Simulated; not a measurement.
# CH3Al (singlet): one geometry, many settings, part 2 of 2

Gaussian basis; the settings change from run to run. The steps go on from the part before.

### Step 9. CCSDT(Q) on UHF/6-31G

Input file in.yaml:

```yaml
crystal:
  periodic: [false, false, false]
  atoms:
    - {symbol: Al, position_ang: [0.000000, 0.000000, 0.574312]}
    - {symbol: C, position_ang: [0.000000, 0.000000, -1.315163]}
    - {symbol: H, position_ang: [0.000000, 1.382040, 1.347560]}
    - {symbol: H, position_ang: [0.000000, -1.382040, 1.347560]}
    - {symbol: H, position_ang: [0.000000, 0.000000, -2.397288]}
basis:
  gaussian: {orbitals: 6-31G}
magnetization: {spin_polarized: true, initial_magnetization: 0}
correlation: {method: ccsdt_q, electrons: outside_noble_gas}
```

The run is started by

```
> dft run in.yaml --threads 1 --pin off --events-out ev --progress --plain --max-ram 2393MiB
```

The log of the run:

```text
Functional definition: HF
  name "HF"
  cite "Fock, Z. Phys. 61, 126 (1930) doi:10.1007/BF01340294"
  parent pbe
  exchange = exact_x
  correlation = 0
622 factors; integrals over basis functions are off by at most 2.3e-7 eV
mean field evaluation 1: about -7654.3357 eV, gradient 7.8e0 eV
mean field evaluation 2: about -7654.3391 eV, gradient 7.8e0 eV
mean field evaluation 4: about -7655.0690 eV, gradient 9.1e-1 eV
mean field evaluation 8: about -7655.0768 eV, gradient 5.7e-4 eV
mean field evaluation 16: about -7655.9585 eV, gradient 6.5e-3 eV
mean field evaluation 32: about -7655.0768 eV, gradient 3.5e-5 eV
mean field evaluation 64: about -7649.0859 eV, gradient 1.6e1 eV
mean field evaluation 96: about -7655.9537 eV, gradient 5.1e-2 eV
mean field evaluation 128: about -7655.9581 eV, gradient 5.3e-2 eV
mean field evaluation 160: about -7654.6656 eV, gradient 6.4e0 eV
mean field evaluation 192: about -7655.9473 eV, gradient 3.7e-1 eV
mean field evaluation 224: about -7654.6999 eV, gradient 1.8e0 eV
mean field evaluation 256: about -7654.0995 eV, gradient 2.1e-4 eV
mean field evaluation 288: about -7655.9333 eV, gradient 8.9e-4 eV
mean field evaluation 320: about -7655.9234 eV, gradient 6.1e-1 eV
mean field evaluation 352: about -7655.0702 eV, gradient 3.1e-1 eV
mean field evaluation 384: about -7649.0617 eV, gradient 1.4e1 eV
mean field evaluation 416: about -7655.5789 eV, gradient 2.7e0 eV
mean field -7655.95850928 eV, -281.3512858208 hartree, gradient 2.1e-6 eV, S^2 0.968317; 15 other end points of the search recorded, 0 dependent functions left out
determinant -7655.95850928 eV, -281.3512858208 hartree, with singles and doubles -7659.29061097 eV, -281.4737382995 hartree
determinant -7655.93328892 eV, -281.3503589897 hartree, with singles and doubles -7659.30076751 eV, -281.4741115456 hartree
determinant -7655.95850928 eV, -281.3512858208 hartree, with singles and doubles -7659.46623277 eV, -281.4801922818 hartree
determinant -7655.93328892 eV, -281.3503589897 hartree, with singles and doubles -7659.45293058 eV, -281.4797034351 hartree
determinant -7655.07683299 eV, -281.3188848149 hartree, with singles and doubles -7658.64355030 eV, -281.4499592586 hartree
determinant -7654.09947559 eV, -281.2829675929 hartree, with singles and doubles -7657.36274900 eV, -281.4028906789 hartree
6 core orbitals not correlated: weight in the atoms' cores, before any rotation towards them, 1.000 or more for the frozen orbitals, at most 0.000 for the correlated occupied ones
reference -7655.95850928 eV, -281.3512858208 hartree; 5, 5 occupied and 17, 17 virtual orbitals, 622 factors
second order -2.39051891 eV of doubles, -0.00000000 eV of singles
cycle   1  -2.88207088 eV  change   -4.9e-1 eV  update   7.2e-2
cycle   2  -3.19308920 eV  change   -3.1e-1 eV  update   4.2e-2
cycle   3  -3.28330460 eV  change   -9.0e-2 eV  update   3.1e-2
cycle   4  -3.33956455 eV  change   -5.6e-2 eV  update   2.6e-2
cycle   5  -3.38607644 eV  change   -4.7e-2 eV  update   2.3e-2
cycle   6  -3.44130770 eV  change   -5.5e-2 eV  update   2.2e-2
cycle   7  -3.49490868 eV  change   -5.4e-2 eV  update   2.1e-2
cycle   8  -3.56127746 eV  change   -6.6e-2 eV  update   2.0e-2
cycle   9  -3.71788506 eV  change   -1.6e-1 eV  update   1.8e-2
cycle  10  -3.84905748 eV  change   -1.3e-1 eV  update   1.2e-2
cycle  11  -3.84757023 eV  change    1.5e-3 eV  update   5.3e-3
cycle  12  -3.86098856 eV  change   -1.3e-2 eV  update   3.4e-3
cycle  13  -3.87842607 eV  change   -1.7e-2 eV  update   1.5e-3
cycle  14  -3.86188050 eV  change    1.7e-2 eV  update   1.3e-3
cycle  15  -3.86769156 eV  change   -5.8e-3 eV  update   8.1e-4
cycle  16  -3.86861056 eV  change   -9.2e-4 eV  update   2.2e-4
cycle  17  -3.86785153 eV  change    7.6e-4 eV  update   1.4e-4
cycle  18  -3.86812702 eV  change   -2.8e-4 eV  update   8.1e-5
cycle  19  -3.86825754 eV  change   -1.3e-4 eV  update   4.0e-5
cycle  20  -3.86822819 eV  change    2.9e-5 eV  update   1.9e-5
cycle  21  -3.86824730 eV  change   -1.9e-5 eV  update   1.1e-5
cycle  22  -3.86825516 eV  change   -7.9e-6 eV  update   5.4e-6
cycle  23  -3.86826634 eV  change   -1.1e-5 eV  update   3.0e-6
cycle  24  -3.86826828 eV  change   -1.9e-6 eV  update   1.7e-6
cycle  25  -3.86826684 eV  change    1.4e-6 eV  update   1.1e-6
cycle  26  -3.86826457 eV  change    2.3e-6 eV  update   5.5e-7
cycle  27  -3.86826415 eV  change    4.2e-7 eV  update   2.8e-7
cycle  28  -3.86826368 eV  change    4.8e-7 eV  update   1.6e-7
cycle  29  -3.86826379 eV  change   -1.1e-7 eV  update   1.4e-7
perturbative correction -0.00903259 eV, -0.0003319417 hartree
WARN: the results are in doubt because among natural orbitals full CI differs from the method by +1.416 eV
Total energy: -7659.83580566 eV, -281.4937738348 hartree
In doubt: among natural orbitals full CI differs from the method by +1.416 eV
```

Run time: 9 s. Hardware: 1 thread of Intel Xeon Platinum 8259CL at 2.50GHz, shared host.

From the report: ⟨S²⟩ of the determinant 0.968 (pure singlet: 0.00); correlation -3.8773 eV; T1 0.058; largest double amplitude 0.44. The determinant of CCSDT(Q) (⟨S²⟩ 0.97) is far from a pure spin state, so its energy mixes those of several spin states; high orders of coupled cluster remove much of that, low ones don't. Mind the lines of doubt at the end of the log.

### Step 10. CCSD on UHF/cc-pVDZ

Edit in.yaml of step 9 so:

```diff
@@ -9,4 +9,6 @@
 basis:
-  gaussian: {orbitals: 6-31G}
+  gaussian: {orbitals: cc-pVDZ}
 magnetization: {spin_polarized: true, initial_magnetization: 0}
-correlation: {method: ccsdt_q, electrons: outside_noble_gas}
+correlation: {method: ccsd, electrons: all}
+accuracy: high
+output: {forces: true}
```

The command is unchanged.

The log of the run:

```text
Functional definition: HF
  name "HF"
  cite "Fock, Z. Phys. 61, 126 (1930) doi:10.1007/BF01340294"
  parent pbe
  exchange = exact_x
  correlation = 0
992 factors; integrals over basis functions are off by at most 3.7e-9 eV
mean field evaluation 1: about -7655.5939 eV, gradient 9.0e0 eV
mean field evaluation 2: about -7655.5979 eV, gradient 9.0e0 eV
mean field evaluation 4: about -7656.5736 eV, gradient 1.1e0 eV
mean field evaluation 8: about -7656.5875 eV, gradient 6.9e-4 eV
mean field evaluation 16: about -7657.6026 eV, gradient 3.4e-1 eV
mean field evaluation 32: about -7656.5875 eV, gradient 3.3e-4 eV
mean field evaluation 64: about -7655.6551 eV, gradient 3.1e-5 eV
mean field evaluation 96: about -7656.5871 eV, gradient 1.6e-1 eV
mean field evaluation 128: about -7657.6035 eV, gradient 2.5e-1 eV
mean field evaluation 160: about -7655.6551 eV, gradient 2.2e-5 eV
mean field evaluation 192: about -7657.6037 eV, gradient 1.9e-1 eV
mean field evaluation 224: about -7656.2326 eV, gradient 6.6e-1 eV
mean field evaluation 256: about -7655.5471 eV, gradient 4.5e0 eV
mean field evaluation 288: about -7655.6551 eV, gradient 3.6e-4 eV
mean field evaluation 320: about -7655.4178 eV, gradient 5.4e0 eV
mean field evaluation 352: about -7652.2184 eV, gradient 1.8e-2 eV
mean field evaluation 384: about -7656.5798 eV, gradient 3.4e-1 eV
mean field evaluation 416: about -7650.1213 eV, gradient 1.5e1 eV
mean field evaluation 448: about -7657.0472 eV, gradient 4.7e0 eV
mean field evaluation 480: about -7651.1593 eV, gradient 1.3e-3 eV
mean field -7657.60399749 eV, -281.4117563973 hartree, gradient 7.1e-8 eV, S^2 0.983673; 15 other end points of the search recorded, 0 dependent functions left out
determinant -7657.60399749 eV, -281.4117563973 hartree, with singles and doubles -7663.10931436 eV, -281.6140730605 hartree
determinant -7657.58686096 eV, -281.4111266416 hartree, with singles and doubles -7663.08278632 eV, -281.6130981732 hartree
determinant -7657.60399749 eV, -281.4117563973 hartree, with singles and doubles -7663.14777101 eV, -281.6154863165 hartree
determinant -7657.58686096 eV, -281.4111266416 hartree, with singles and doubles -7663.12098490 eV, -281.6145019452 hartree
determinant -7656.58753565 eV, -281.3744021136 hartree, with singles and doubles -7662.50789038 eV, -281.5919711372 hartree
determinant -7655.65514924 eV, -281.3401375451 hartree, with singles and doubles -7661.50044234 eV, -281.5549481046 hartree
reference -7657.60399749 eV, -281.4117563973 hartree; 11, 11 occupied and 36, 36 virtual orbitals, 992 factors
second order -4.39929483 eV of doubles, -0.00000000 eV of singles
cycle   1  -5.54377411 eV  change   -5.9e-7 eV  update   3.7e-6
cycle   2  -5.54377417 eV  change   -5.5e-8 eV  update   2.5e-6
cycle   3  -5.54377292 eV  change    1.2e-6 eV  update   1.6e-6
cycle   4  -5.54377074 eV  change    2.2e-6 eV  update   1.1e-6
cycle   5  -5.54376915 eV  change    1.6e-6 eV  update   8.2e-7
cycle   6  -5.54376714 eV  change    2.0e-6 eV  update   6.2e-7
cycle   7  -5.54376618 eV  change    9.6e-7 eV  update   3.8e-7
cycle   8  -5.54376565 eV  change    5.3e-7 eV  update   2.9e-7
cycle   9  -5.54376570 eV  change   -4.8e-8 eV  update   2.3e-7
cycle  10  -5.54376559 eV  change    1.0e-7 eV  update   1.8e-7
cycle  11  -5.54376551 eV  change    8.6e-8 eV  update   1.3e-7
cycle  12  -5.54376551 eV  change    1.6e-9 eV  update   9.2e-8
cycle  13  -5.54376560 eV  change   -9.2e-8 eV  update   5.9e-8
cycle  14  -5.54376557 eV  change    2.4e-8 eV  update   4.4e-8
cycle  15  -5.54376557 eV  change   4.3e-10 eV  update   2.8e-8
cycle  16  -5.54376525 eV  change    3.3e-7 eV  update   1.2e-7
cycle  17  -5.54376530 eV  change   -5.3e-8 eV  update   5.7e-8
cycle  18  -5.54376536 eV  change   -5.8e-8 eV  update   2.5e-8
cycle  19  -5.54376539 eV  change   -3.3e-8 eV  update   1.1e-8
cycle  20  -5.54376539 eV  change  -2.2e-10 eV  update   4.2e-9
cycle  21  -5.54376539 eV  change    2.0e-9 eV  update   2.5e-9
cycle  22  -5.54376539 eV  change    1.5e-9 eV  update   1.5e-9
cycle  23  -5.54376539 eV  change    1.1e-9 eV  update  8.5e-10
WARN: the results are in doubt because among natural orbitals the method converges to other amplitudes
the calculation of the forces begins
Total energy: -7663.14776287 eV, -281.6154860175 hartree
Atom 0 at     0.000000     0.000000     0.574312 Å, force     0.000000    -0.000000     0.409958 eV/Å
Atom 1 at     0.000000     0.000000    -1.315163 Å, force    -0.000000    -0.000000     0.066450 eV/Å
Atom 2 at     0.000000     1.382040     1.347560 Å, force     0.000000     0.032116    -0.001165 eV/Å
Atom 3 at     0.000000    -1.382040     1.347560 Å, force    -0.000000    -0.032116    -0.001165 eV/Å
Atom 4 at     0.000000     0.000000    -2.397288 Å, force     0.000000     0.000000    -0.474078 eV/Å
Dipole moment:    -0.000000     0.000000    -0.150244 e Å
In doubt: among natural orbitals the method converges to other amplitudes
```

Wall time 44 s (1 thread of Intel Xeon Platinum 8259CL at 2.50GHz, shared host); peak memory 0.34 GiB.

From the report: ⟨S²⟩ of the determinant 0.984 (pure singlet: 0.00); correlation -5.5438 eV; T1 0.010; largest double amplitude 0.13. The determinant of CCSD (⟨S²⟩ 0.98) is far from a pure spin state, so its energy mixes those of several spin states; that is harmless only where they are near-degenerate. Mind the lines of doubt at the end of the log.

### Step 11. The runs in one table

 † marks a result that the program doubts.

```csv
level,correlated,functions,energy (eV),time
CCSD on RHF/cc-pVDZ,valence,47,-7662.3128,2.1 s
"CASSCF(4,5)/def2-SVP (mean of several states)",,47,-7654.0525,10 s
MP2 on UHF/cc-pVDZ,all,47,-7662.0032,2.4 s
HF/STO-3G,,17,-7563.3821,0.09 s
"NEVPT2(2,2)/cc-pVDZ (excited root 1 of an average)",outside noble gas,47,-7661.1662,1.2 s
HF/def2-mTZVP (beside a point charge),,50,-7656.8250,0.48 s
CCSD on RHF/cc-pVDZ,outside noble gas,47,-7662.3128,2.4 s
CCSDT(Q) on UHF/6-31G †,outside noble gas,28,-7659.8358,9 s
CCSD on UHF/cc-pVDZ †,all,47,-7663.1478,44 s
```

### Step 12. Outcome

What follows sums up all 2 parts.

| quantity | value |
| --- | --- |
| runs | 9 |
| quickest | HF/STO-3G, 0.09 s |
| slowest | CCSD on UHF/cc-pVDZ †, 44 s |

What this shows: Total energies in different bases, with other cores or another treatment of relativity can't be set against each other. CCSD on UHF/cc-pVDZ † took 484 times as long as HF/STO-3G; the jobs differ in more than the method.
